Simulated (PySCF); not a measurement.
# Li₂: from the state search to spectroscopic constants

One job finds the state of Li₂, follows it along the bond with each method and fits the curves.

Program: PySCF 2.14.0. Level of theory: Li def2-SVPD, no relativity. These are calculated values, not measurements.

**The experiment to reproduce.**

From Huber and Herzberg, Constants of Diatomic Molecules, 1979, for the gas: bond length Re 2.6729 Å; harmonic wavenumber ωe 351.43 cm⁻¹.

How close the calculation comes is told below.

**1. Input**

Settings of the job:

| Property | Result |
| --- | --- |
| atoms | Li, Li |
| charge | 0 |
| basis | Li def2-SVPD |
| Hamiltonian | no relativity |
| basis functions | 24 |
| electrons treated | 6 |
| masses in u | 7.0160, 7.0160 |
| levels | PBE0, PBE, r²SCAN, r²SCAN0, TPSS, BLYP, HF, MP2, SCS-MP2, CCSD, CCSD(T) |
| grid | 80 radial by 434 angular points |
| occupations | held fixed by the projection of orbital angular momentum |
| dissociation limit | Li + Li, each in its ground configuration |
| starting distance in angstrom | 2.570 |
| values of 2S to try | 0, 2 |

On the command line:

```
$ OMP_NUM_THREADS=1 python dia.py task.json out
```

After the search, every level is run at each distance in turn; below they are sorted by level.

**2. State search with unrestricted PBE0**

At the starting distance of 2.570 Å the search finds these solutions (others can lie among them):

```
2Ms+1  unpaired          term  E (eV)  ⟨S²⟩  ⟨Lz²⟩
    1      none           ¹Σ⁺    0.00  0.00   0.00
    3      σ ↑↑           ³Σ⁺    1.10  2.00   0.00
    3  σ ↑, π ↑            ³Π    1.15  2.00   1.00
    1  σ ↑, π ↓  not assigned    1.65  1.00   1.00
```

A term symbol stands only where ⟨S²⟩ and ⟨Lz²⟩ are near those of a pure state; g and u labels are left off.

The most promising solutions are followed along the bond (rough minima from three points):

```
2Ms+1  unpaired  R at minimum (Å)  energy at minimum (eV)
    1      none              2.79                    0.00
    3      σ ↑↑     not bracketed                  ≤ 0.88
    3  σ ↑, π ↑              2.65                    1.18
```

The search made 5 SCF attempts at the starting distance; with the short scans it took 4 s of wall time (1 thread of Intel Xeon Platinum 8175M at 2.50GHz (Skylake/Cascade Lake), shared host).

**3. The PBE0 curve of the state that the search chose**

State followed: ¹Σg⁺ (singlet), closed shell. The scan is laid around 2.785 Å.

Log of the SCF at 2.785 Å:

```text
******** <class 'pyscf.dft.uks_symm.SymAdaptedUKS'> ********
method = SymAdaptedUKS
initial guess = minao
damping factor = 0
level_shift factor = 0
DIIS = <class 'pyscf.scf.diis.CDIIS'>
diis_start_cycle = 1
diis_space = 10
diis_damp = 0
SCF conv_tol = 1e-09
SCF conv_tol_grad = None
SCF max_cycles = 60
direct_scf = False
max_memory 909 MB (current use 230 MB)
number electrons alpha = 3  beta = 3
XC library pyscf.dft.libxc version 7.0.0
    S. Lehtola, C. Steigemann, M. J.T. Oliveira, and M. A.L. Marques.,  SoftwareX 7, 1–5 (2018)
XC functionals = PBE0
    C. Adamo and V. Barone.,  J. Chem. Phys. 110, 6158 (1999)
    M. Ernzerhof and G. E. Scuseria.,  J. Chem. Phys. 110, 5029 (1999)
small_rho_cutoff = 0
Overwritten attributes  get_hcore get_k get_jk get_occ get_j  of <class 'pyscf.dft.uks_symm.SymAdaptedUKS'>
<class 'pyscf.dft.uks_symm.SymAdaptedUKS'> does not have attributes  refdm
Set gradient conv threshold to 3.16228e-05
init E= -14.9498545375317
cycle= 1 E= -14.9500559373696  delta_E= -0.000201  |g|= 0.00012  |ddm|= 0.00216
cycle= 2 E= -14.9500560173139  delta_E= -7.99e-08  |g|= 6.1e-05  |ddm|= 0.00106
cycle= 3 E= -14.9500560212235  delta_E= -3.91e-09  |g|= 1.07e-05  |ddm|= 0.000206
cycle= 4 E= -14.9500560213494  delta_E= -1.26e-10  |g|= 6.44e-07  |ddm|= 5.69e-05
Extra cycle  E= -14.9500560213516  delta_E= -2.2e-12  |g|= 1.59e-07  |ddm|= 7.42e-06
converged SCF energy = -14.9500560213516  <S^2> = -4.4408921e-15  2S+1 = 1
```

Points of the scan, energies from the lowest:

```
 R (Å)  E (eV)  Mayer bond order  ⟨S²⟩  HOMO (eV)  LUMO (eV)
2.3951  0.1395              0.99  0.00      -3.83      -1.18
2.5065  0.0662              0.99  0.00      -3.80      -1.21
2.6179  0.0223              0.99  0.00      -3.76      -1.25
2.7014  0.0054              1.00  0.00      -3.73      -1.29
2.7850  0.0000              1.00  0.00      -3.71      -1.32
2.8686  0.0044              1.00  0.00      -3.69      -1.35
2.9800  0.0230              1.00  0.00      -3.66      -1.40
3.1192  0.0624              1.00  0.00      -3.62      -1.46
3.2863  0.1273              1.00  0.00      -3.59      -1.54
3.5091  0.2329              1.01  0.00      -3.54      -1.63
```

Fit: Re = 2.787 Å, ωe = 329 cm⁻¹, ωexe = 1.95 cm⁻¹, αe = 0.00566 cm⁻¹, Be = 0.6187 cm⁻¹, De = 0.85 eV.

Orbitals nearest the gap at 2.785 Å:

```
spin  orbital  ε (eV)  filled         made of
both       σg   -3.71     yes          s 92 %
both       σu   -1.32      no  s 64 %, p 36 %
both       πu   -0.80      no         p 100 %
both       πu   -0.80      no         p 100 %
```

Polarisability there: 282.2 bohr³ along the bond, 178.2 across it.

**4. Fields at the reference distance**

The fields below are evaluated on a grid from the run's orbitals.

Frontier orbitals at PBE0, with the share of their density that lies nearest to each atom:

```
orbital  energy (eV)                   lies on
 HOMO-1       -54.91  Li1, Li2 about 50 % each
   HOMO        -3.71  Li1, Li2 about 50 % each
   LUMO        -1.32  Li1, Li2 about 50 % each
```

ELF in a plane through or near 2 of the atoms.

Values, 10 rows by 14 columns:
```
0.00 0.01 0.08 0.39 0.75 0.90 0.94 0.95 0.93 0.85 0.59 0.20 0.03 0.00
0.00 0.07 0.51 0.90 0.98 1.00 1.00 1.00 1.00 0.99 0.96 0.76 0.23 0.02
0.02 0.24 0.80 0.97 0.98 1.00 1.00 1.00 1.00 0.99 0.98 0.92 0.53 0.07
0.05 0.50 0.89 0.17 0.02 0.12 0.97 1.00 0.62 0.03 0.03 0.67 0.77 0.20
0.09 0.63 0.42 0.01 0.96 0.48 0.43 0.98 0.05 0.98 0.43 0.02 0.80 0.31
0.10 0.65 0.26 0.03 1.00 0.93 0.27 0.95 0.10 1.00 0.77 0.01 0.79 0.33
0.07 0.58 0.75 0.01 0.16 0.04 0.74 1.00 0.14 0.17 0.02 0.17 0.81 0.27
0.03 0.38 0.88 0.85 0.47 0.83 1.00 1.00 0.98 0.55 0.59 0.94 0.69 0.13
0.01 0.17 0.72 0.96 0.99 1.00 1.00 1.00 1.00 1.00 0.98 0.89 0.44 0.05
0.00 0.03 0.25 0.71 0.93 0.98 0.99 0.99 0.98 0.96 0.85 0.49 0.09 0.01
```
The map spans 8.0 Å across and 5.2 Å up, centred on the molecule. Atoms in the plane (x, y in Å): Li1 (-1.4, 0.0), Li2 (1.4, 0.0).

On the surface of density 0.002 e/bohr³ the electrostatic potential runs, from the 1st to the 99th percentile, from -0.69 to 6.99 V.

**5. Excited determinants**

State 2: ³Σu⁺ (triplet), unpaired electrons σ ↑↑, an excited solution.

Log of the SCF at 2.785 Å:

```text
[... 13 set-up lines left out, the same as in an earlier log ...]
max_memory 909 MB (current use 262 MB)
number electrons alpha = 4  beta = 2
[... 7 set-up lines left out, the same as in an earlier log ...]
init E= -14.9139881030887
cycle= 1 E= -14.9139512241976  delta_E= 3.69e-05  |g|= 6.52e-05  |ddm|= 0.00311
cycle= 2 E= -14.9139512359729  delta_E= -1.18e-08  |g|= 1.48e-05  |ddm|= 0.000637
cycle= 3 E= -14.9139512372386  delta_E= -1.27e-09  |g|= 4.75e-06  |ddm|= 0.000305
cycle= 4 E= -14.9139512374123  delta_E= -1.74e-10  |g|= 4.91e-07  |ddm|= 0.000203
Extra cycle  E= -14.9139512374137  delta_E= -1.45e-12  |g|= 1.79e-07  |ddm|= 2.45e-05
converged SCF energy = -14.9139512374137  <S^2> = 2.0000003  2S+1 = 3.0000002
```

Re = 3.781 Å, ωe = 112.0 cm⁻¹, ωexe = 4.83 cm⁻¹, αe = 0.0153 cm⁻¹, Be = 0.3362 cm⁻¹. Its minimum lies 0.78 eV above that of the lowest state.

State 3: ³Πu (triplet), unpaired electrons σ ↑, π ↑, an excited solution.

Log of the SCF at 2.785 Å:

```text
[... 13 set-up lines left out, the same as in an earlier log ...]
max_memory 909 MB (current use 234 MB)
[... 8 set-up lines left out, the same as in an earlier log ...]
init E= -14.9059871173241
cycle= 1 E= -14.9062188426359  delta_E= -0.000232  |g|= 0.000115  |ddm|= 0.00213
cycle= 2 E= -14.9062189174233  delta_E= -7.48e-08  |g|= 2.55e-05  |ddm|= 0.000895
cycle= 3 E= -14.9062189181718  delta_E= -7.48e-10  |g|= 2.84e-06  |ddm|= 7.43e-05
Extra cycle  E= -14.9062189181975  delta_E= -2.57e-11  |g|= 4.62e-07  |ddm|= 1.48e-05
converged SCF energy = -14.9062189181975  <S^2> = 2.0000004  2S+1 = 3.0000003
```

Re = 2.655 Å, ωe = 323 cm⁻¹, Be = 0.6818 cm⁻¹. Its minimum lies 1.18 eV above that of the lowest state.

Energy (eV) from the lowest point of the lowest state:

```
R (Å)  lowest  state 2  state 3
2.395   0.140    1.334    1.236
2.506   0.066    1.204    1.199
2.618   0.022    1.100    1.183
2.701   0.005    1.036    1.184
2.785   0.000    0.982    1.193
2.869   0.004    0.938    1.209
2.980   0.023    0.891    1.241
3.119   0.062    0.847    1.292
3.286   0.127    0.813    1.367
3.509   0.233    0.790    1.480
```

**6. PBE**

The SCF at the reference distance, 2.785 Å, printed:

```text
[... 17 set-up lines left out, the same as in an earlier log ...]
XC functionals = PBE
    J. P. Perdew, K. Burke, and M. Ernzerhof.,  Phys. Rev. Lett. 77, 3865 (1996)
    J. P. Perdew, K. Burke, and M. Ernzerhof.,  Phys. Rev. Lett. 78, 1396 (1997)
    J. P. Perdew, K. Burke, and M. Ernzerhof.,  Phys. Rev. Lett. 77, 3865 (1996)
    J. P. Perdew, K. Burke, and M. Ernzerhof.,  Phys. Rev. Lett. 78, 1396 (1997)
[... 2 set-up lines left out, the same as in an earlier log ...]
init E= -14.9402628610509
cycle= 1 E= -14.9403964283309  delta_E= -0.000134  |g|= 0.00179  |ddm|= 0.0423
cycle= 2 E= -14.9403999595975  delta_E= -3.53e-06  |g|= 0.00108  |ddm|= 0.0167
cycle= 3 E= -14.9404036316531  delta_E= -3.67e-06  |g|= 0.000125  |ddm|= 0.00587
cycle= 4 E= -14.9404036725084  delta_E= -4.09e-08  |g|= 8.99e-06  |ddm|= 0.000695
cycle= 5 E= -14.9404036727196  delta_E= -2.11e-10  |g|= 2.35e-07  |ddm|= 6.86e-05
Extra cycle  E= -14.9404036727197  delta_E= -8.53e-14  |g|= 1.79e-07  |ddm|= 2.1e-06
converged SCF energy = -14.9404036727197  <S^2> = -5.3290705e-15  2S+1 = 1
```

Re = 2.783 Å, ωe = 322 cm⁻¹, ωexe = 2.17 cm⁻¹, αe = 0.00633 cm⁻¹, Be = 0.6206 cm⁻¹, De = 0.89 eV.

**7. r²SCAN**

Log of the SCF at 2.785 Å:

```text
[... 17 set-up lines left out, the same as in an earlier log ...]
XC functionals = R2SCAN
    J. W. Furness, A. D. Kaplan, J. Ning, J. P. Perdew, and J. Sun.,  J. Phys. Chem. Lett. 11, 8208-8215 (2020)
    J. W. Furness, A. D. Kaplan, J. Ning, J. P. Perdew, and J. Sun.,  J. Phys. Chem. Lett. 11, 9248-9248 (2020)
    J. W. Furness, A. D. Kaplan, J. Ning, J. P. Perdew, and J. Sun.,  J. Phys. Chem. Lett. 11, 8208-8215 (2020)
    J. W. Furness, A. D. Kaplan, J. Ning, J. P. Perdew, and J. Sun.,  J. Phys. Chem. Lett. 11, 9248-9248 (2020)
[... 2 set-up lines left out, the same as in an earlier log ...]
init E= -14.9727742289953
cycle= 1 E= -14.972885465079  delta_E= -0.000111  |g|= 0.00102  |ddm|= 0.0539
cycle= 2 E= -14.9728918066852  delta_E= -6.34e-06  |g|= 0.000303  |ddm|= 0.0119
cycle= 3 E= -14.9728922470751  delta_E= -4.4e-07  |g|= 7.37e-05  |ddm|= 0.00457
cycle= 4 E= -14.9728922623021  delta_E= -1.52e-08  |g|= 7.33e-06  |ddm|= 0.000339
cycle= 5 E= -14.9728922624694  delta_E= -1.67e-10  |g|= 9.11e-07  |ddm|= 3.8e-05
Extra cycle  E= -14.9728922624722  delta_E= -2.82e-12  |g|= 2.94e-07  |ddm|= 8.12e-06
converged SCF energy = -14.9728922624722  <S^2> = -3.5527137e-15  2S+1 = 1
```

Re = 2.819 Å, ωe = 322 cm⁻¹, ωexe = 1.94 cm⁻¹, αe = 0.00570 cm⁻¹, Be = 0.6047 cm⁻¹, De = 0.81 eV. 4.8 s of CPU time for 12 points, integrals apart.

**8. r²SCAN0**

Log of the SCF at 2.785 Å:

```text
[... 13 set-up lines left out, the same as in an earlier log ...]
max_memory 909 MB (current use 235 MB)
[... 3 set-up lines left out, the same as in an earlier log ...]
XC functionals = HYB_MGGA_XC_R2SCAN0
    M. Bursch, H. Neugebauer, S. Ehlert, and S. Grimme.,  J. Chem. Phys. 156, 134105 (2022)
[... 2 set-up lines left out, the same as in an earlier log ...]
init E= -14.9727732697304
cycle= 1 E= -14.9729187288523  delta_E= -0.000145  |g|= 0.00123  |ddm|= 0.0488
cycle= 2 E= -14.9729273636835  delta_E= -8.63e-06  |g|= 0.000379  |ddm|= 0.0142
cycle= 3 E= -14.9729282907307  delta_E= -9.27e-07  |g|= 3.45e-05  |ddm|= 0.00583
cycle= 4 E= -14.9729282922951  delta_E= -1.56e-09  |g|= 5.86e-06  |ddm|= 0.000254
cycle= 5 E= -14.9729282923592  delta_E= -6.41e-11  |g|= 8.36e-07  |ddm|= 3.77e-05
Extra cycle  E= -14.9729282923634  delta_E= -4.19e-12  |g|= 2.4e-07  |ddm|= 7.8e-06
converged SCF energy = -14.9729282923634  <S^2> = -3.5527137e-15  2S+1 = 1
```

Re = 2.807 Å, ωe = 327 cm⁻¹, ωexe = 1.84 cm⁻¹, αe = 0.00537 cm⁻¹, Be = 0.6099 cm⁻¹, De = 0.82 eV.

**9. TPSS (meta-GGA)**

Output of the SCF at 2.785 Å:

```text
[... 17 set-up lines left out, the same as in an earlier log ...]
XC functionals = TPSS
    J. Tao, J. P. Perdew, V. N. Staroverov, and G. E. Scuseria.,  Phys. Rev. Lett. 91, 146401 (2003)
    J. P. Perdew, J. Tao, V. N. Staroverov, and G. E. Scuseria.,  J. Chem. Phys. 120, 6898 (2004)
    J. Tao, J. P. Perdew, V. N. Staroverov, and G. E. Scuseria.,  Phys. Rev. Lett. 91, 146401 (2003)
    J. P. Perdew, J. Tao, V. N. Staroverov, and G. E. Scuseria.,  J. Chem. Phys. 120, 6898 (2004)
[... 2 set-up lines left out, the same as in an earlier log ...]
init E= -15.0001831837542
cycle= 1 E= -15.000203454848  delta_E= -2.03e-05  |g|= 0.000296  |ddm|= 0.0157
cycle= 2 E= -15.000203603967  delta_E= -1.49e-07  |g|= 0.000144  |ddm|= 0.00154
cycle= 3 E= -15.0002036466467  delta_E= -4.27e-08  |g|= 1.33e-05  |ddm|= 0.000728
cycle= 4 E= -15.0002036473313  delta_E= -6.85e-10  |g|= 3.27e-06  |ddm|= 6.97e-05
Extra cycle  E= -15.0002036473464  delta_E= -1.52e-11  |g|= 1.27e-06  |ddm|= 2.55e-05
converged SCF energy = -15.0002036473464  <S^2> = -4.8849813e-15  2S+1 = 1
```

Re = 2.811 Å, ωe = 321 cm⁻¹, ωexe = 1.99 cm⁻¹, αe = 0.00582 cm⁻¹, Be = 0.6082 cm⁻¹, De = 1.03 eV. 5.5 s of CPU time for 12 points, integrals apart.

**10. BLYP**

Log of the SCF at 2.785 Å:

```text
[... 17 set-up lines left out, the same as in an earlier log ...]
XC functionals = BLYP
    A. D. Becke.,  Phys. Rev. A 38, 3098 (1988)
    C. Lee, W. Yang, and R. G. Parr.,  Phys. Rev. B 37, 785 (1988)
    B. Miehlich, A. Savin, H. Stoll, and H. Preuss.,  Chem. Phys. Lett. 157, 200 (1989)
[... 2 set-up lines left out, the same as in an earlier log ...]
init E= -14.9813111161614
cycle= 1 E= -14.9815431421113  delta_E= -0.000232  |g|= 0.00183  |ddm|= 0.0713
cycle= 2 E= -14.9815468546713  delta_E= -3.71e-06  |g|= 0.00109  |ddm|= 0.0197
cycle= 3 E= -14.9815509238578  delta_E= -4.07e-06  |g|= 0.000225  |ddm|= 0.0067
cycle= 4 E= -14.9815510743604  delta_E= -1.51e-07  |g|= 2.47e-06  |ddm|= 0.00142
cycle= 5 E= -14.9815510743908  delta_E= -3.04e-11  |g|= 2.09e-07  |ddm|= 1.59e-05
Extra cycle  E= -14.9815510743909  delta_E= -3.91e-14  |g|= 1.89e-07  |ddm|= 2.07e-06
converged SCF energy = -14.9815510743909  <S^2> = -3.1086245e-15  2S+1 = 1
```

Re = 2.755 Å, ωe = 323 cm⁻¹, ωexe = 2.36 cm⁻¹, αe = 0.00695 cm⁻¹, Be = 0.6330 cm⁻¹, De = 0.91 eV. 2.6 s of CPU time for 12 points, integrals apart.

**11. RHF (mean field)**

Output of the SCF at 2.785 Å:

```text
******** <class 'pyscf.scf.hf_symm.SymAdaptedRHF'> ********
method = SymAdaptedRHF
[... 12 set-up lines left out, the same as in an earlier log ...]
Overwritten attributes  get_hcore get_k get_jk get_occ get_j  of <class 'pyscf.scf.hf_symm.SymAdaptedRHF'>
<class 'pyscf.scf.hf_symm.SymAdaptedRHF'> does not have attributes  refdm
[... 1 set-up line left out, the same as in an earlier log ...]
init E= -14.8552264522152
cycle= 1 E= -14.8561421101862  delta_E= -0.000916  |g|= 0.00709  |ddm|= 0.142
cycle= 2 E= -14.8562117607958  delta_E= -6.97e-05  |g|= 0.00219  |ddm|= 0.0475
cycle= 3 E= -14.8562243104579  delta_E= -1.25e-05  |g|= 0.000568  |ddm|= 0.0243
cycle= 4 E= -14.8562252872345  delta_E= -9.77e-07  |g|= 0.000125  |ddm|= 0.00713
cycle= 5 E= -14.8562253197888  delta_E= -3.26e-08  |g|= 4.49e-06  |ddm|= 0.000717
cycle= 6 E= -14.8562253198287  delta_E= -3.99e-11  |g|= 1.32e-06  |ddm|= 2.69e-05
Extra cycle  E= -14.8562253198333  delta_E= -4.64e-12  |g|= 5.49e-07  |ddm|= 8.14e-06
converged SCF energy = -14.8562253198333
```

Re = 2.857 Å, ωe = 323 cm⁻¹, ωexe = 1.59 cm⁻¹, αe = 0.00452 cm⁻¹, Be = 0.5887 cm⁻¹, De = 0.169 eV.

**12. Adding correlation**

Reference: RHF; core orbitals frozen: none.

The coupled-cluster run at the reference distance, 2.785 Å, printed:

```text
******** <class 'pyscf.cc.ccsd.CCSD'> ********
CC2 = 0
CCSD nocc = 3, nmo = 24
frozen orbitals []
max_cycle = 80
direct = 0
conv_tol = 1e-07
conv_tol_normt = 1e-05
diis_space = 8
diis_start_cycle = 0
diis_start_energy_diff = 1e+09
max_memory 909 MB (current use 236 MB)
Init t2, MP2 energy = -14.8772203732753  E_corr(MP2) -0.0209950534420307
Init E_corr(CCSD) = -0.0209950534426191
cycle = 1  E_corr(CCSD) = -0.0270233592053148  dE = -0.00602830576  norm(t1,t2) = 0.0631445
cycle = 2  E_corr(CCSD) = -0.0296017686075272  dE = -0.0025784094  norm(t1,t2) = 0.0337319
cycle = 3  E_corr(CCSD) = -0.032462328217026  dE = -0.00286055961  norm(t1,t2) = 0.0194968
cycle = 4  E_corr(CCSD) = -0.0324692916849546  dE = -6.96346793e-06  norm(t1,t2) = 0.00297213
cycle = 5  E_corr(CCSD) = -0.0325340096483377  dE = -6.47179634e-05  norm(t1,t2) = 0.000741551
cycle = 6  E_corr(CCSD) = -0.0325073761535241  dE = 2.66334948e-05  norm(t1,t2) = 0.000298919
cycle = 7  E_corr(CCSD) = -0.0325027468593848  dE = 4.62929414e-06  norm(t1,t2) = 0.000108515
cycle = 8  E_corr(CCSD) = -0.0325092352482139  dE = -6.48838883e-06  norm(t1,t2) = 4.41414e-05
cycle = 9  E_corr(CCSD) = -0.0325076867688987  dE = 1.54847932e-06  norm(t1,t2) = 1.75384e-05
cycle = 10  E_corr(CCSD) = -0.0325073479530529  dE = 3.38815846e-07  norm(t1,t2) = 4.26195e-06
cycle = 11  E_corr(CCSD) = -0.0325073592301359  dE = -1.1277083e-08  norm(t1,t2) = 1.51243e-06
CCSD converged
E(CCSD) = -14.88873267906344  E_corr = -0.03250735923013588
CCSD(T) correction = -0.000138592552536955
```

Correlation energy (eV) along the bond:

```
R (Å)     MP2  SCS-MP2    CCSD  CCSD(T)     T1
2.395  -0.593   -0.699     n/a      n/a    n/a
2.506  -0.585   -0.690  -0.926   -0.929  0.009
2.618  -0.579   -0.683  -0.907   -0.911  0.010
2.701  -0.575   -0.678  -0.895   -0.899  0.011
2.785  -0.571   -0.674  -0.885   -0.888  0.012
2.869  -0.569   -0.671  -0.876   -0.880  0.013
2.980  -0.566   -0.668  -0.867   -0.871  0.014
3.119  -0.564   -0.666  -0.860   -0.864  0.016
3.286  -0.563   -0.666  -0.857   -0.861  0.019
3.509  -0.565   -0.669     n/a      n/a    n/a
```

RHF-MP2: Re = 2.834 Å, ωe = 320 cm⁻¹, ωexe = 1.79 cm⁻¹, αe = 0.00497 cm⁻¹, Be = 0.5984 cm⁻¹, De = 0.59 eV.

RHF-SCS-MP2: Re = 2.831 Å, ωe = 319 cm⁻¹, ωexe = 1.83 cm⁻¹, αe = 0.00507 cm⁻¹, Be = 0.5995 cm⁻¹, De = 0.67 eV.

RHF-CCSD: Re = 2.779 Å, ωe = 319 cm⁻¹, ωexe = 2.22 cm⁻¹, αe = 0.00602 cm⁻¹, Be = 0.6224 cm⁻¹, De = 0.88 eV.

RHF-CCSD(T): Re = 2.779 Å, ωe = 318 cm⁻¹, ωexe = 2.24 cm⁻¹, αe = 0.00606 cm⁻¹, Be = 0.6223 cm⁻¹, De = 0.89 eV.

**13. All curves**

Energy (eV) from each level's lowest point:

```
R (Å)    RHF  RHF-MP2  RHF-SCS-MP2  RHF-CCSD  RHF-CCSD(T)    PBE   BLYP   TPSS  r²SCAN   PBE0  r²SCAN0
2.395  0.192    0.167        0.164       n/a          n/a  0.132  0.112  0.152   0.159  0.140    0.154
2.506  0.103    0.086        0.084     0.058        0.058  0.062  0.049  0.075   0.079  0.066    0.076
2.618  0.045    0.034        0.033     0.019        0.019  0.020  0.013  0.028   0.030  0.022    0.028
2.701  0.018    0.012        0.011     0.004        0.004  0.005  0.001  0.008   0.009  0.005    0.008
2.785  0.004    0.001        0.001     0.000        0.000  0.000  0.000  0.000   0.000  0.000    0.000
2.869  0.000    0.000        0.000     0.005        0.005  0.005  0.007  0.002   0.001  0.004    0.002
2.980  0.009    0.012        0.012     0.023        0.023  0.023  0.028  0.017   0.015  0.023    0.018
3.119  0.040    0.044        0.045     0.061        0.061  0.061  0.069  0.051   0.049  0.062    0.055
3.286  0.097    0.102        0.102     0.121        0.121  0.122  0.131  0.111   0.108  0.127    0.118
3.509  0.198    0.201        0.200       n/a          n/a  0.221  0.229  0.209   0.206  0.233    0.222
```

The whole job (state search and all levels along the bond) took 0.69 min on 1 thread of Intel Xeon Platinum 8175M @ 2.50GHz (shared host), peak memory 0.33 GiB.

**14. Constants by level of theory**

Lowest PBE0 solution found, without spin–orbit coupling: ¹Σg⁺ (singlet), closed shell. State 2 has its PBE0 minimum 0.78 eV higher. State 3 has its PBE0 minimum 1.18 eV higher. The other levels ran on the lowest alone.

```
      level  Re (Å)  ωe (cm⁻¹)  De (eV)
        RHF   2.857        323    0.169
    RHF-MP2   2.834        320     0.59
RHF-SCS-MP2   2.831        319     0.67
   RHF-CCSD   2.779        319     0.88
RHF-CCSD(T)   2.779        318     0.89
        PBE   2.783        322     0.89
       BLYP   2.755        323     0.91
       TPSS   2.811        321     1.03
     r²SCAN   2.819        322     0.81
       PBE0   2.787        329     0.85
    r²SCAN0   2.807        327     0.82
   measured  2.6729     351.43      n/a
```

De is counted to Li + Li in their ground configurations.

Measured values: Huber and Herzberg, Constants of Diatomic Molecules, 1979.

Differences from the measured constants:

```
      level  Re (mÅ)  ωe (%)
        RHF     +184    -8.0
    RHF-MP2     +161    -9.0
RHF-SCS-MP2     +158    -9.3
   RHF-CCSD     +106    -9.3
RHF-CCSD(T)     +106    -9.4
        PBE     +110    -8.3
       BLYP      +82    -8.1
       TPSS     +138    -8.7
     r²SCAN     +146    -8.5
       PBE0     +114    -6.4
    r²SCAN0     +134    -6.8
```

Time per point (s) on 1 thread of Intel Xeon Platinum 8175M at 2.50GHz, shared host (CPU time, shared integrals of 0.019 s apart; correlated levels include their reference; CCSD comes with the CCSD(T) run); the times are rough: RHF 0.025, RHF-MP2 0.036, RHF-SCS-MP2 0.036, RHF-CCSD(T) 0.24, PBE 0.28, BLYP 0.22, TPSS 0.46, r²SCAN 0.4, PBE0 0.57, r²SCAN0 0.41.

In words: Judged by the measured constants: best bond length BLYP (+82 mÅ), worst RHF (+184 mÅ); best wavenumber PBE0 (-6.4 %), worst RHF-CCSD(T) (-9.4 %). In a basis this small the correlated methods are far from their limit, so the ranking is that of method and basis together. Of the levels with a De here, RHF gives the least (0.169 eV) and TPSS the most (1.03 eV).
